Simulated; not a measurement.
Q: BaTiO$_{3}$ in space group P4mm (No. 99; Ba on 1b, Ti on 1a, O on 2c, O on 1a) is relaxed with DFT-LDA with PAW potentials. What lattice parameters of the conventional cell result?

A: a = 3.927 Å, c = 3.975 Å.

Q: Give the free coordinates with the occupied sites.

A: In one choice of origin and axes:

| atom | site | symmetry | x | y | z |
|---|---|---|---|---|---|
| Ba | 1b | 4mm | 0.5000 | 0.5000 | 0.5795 |
| Ti | 1a | 4mm | 0.0000 | 0.0000 | 0.0917 |
| O | 2c | 2mm. | 0.0000 | 0.5000 | 0.0651 |
| O | 1a | 4mm | 0.0000 | 0.0000 | 0.5585 |

Q: Is it a metal or does it have a gap at this level?

A: A gap of 1.85 eV, indirect.

Measured, for comparison: gap (eV) 3.26 [optical gap; temperature not stated; as given in Jiangang He, Cesare Franchini, Journal of Physics Condensed Matter (2017), arXiv:1706.08159] against 1.85 (no spin–orbit coupling). The calculation is for a static lattice.

The cell was relaxed with LDA under the symmetry of its start. At this level the phase is dynamically unstable (imaginary phonons). No spin polarisation was allowed. Scalar-relativistic: spin–orbit coupling is off unless named, which matters more the heavier the elements.

Potentials: the earlier of the program's two PAW sets. The files were generated under PBE; for other functionals the program regenerates the frozen cores, and for LDA and PBEsol the local potential too.
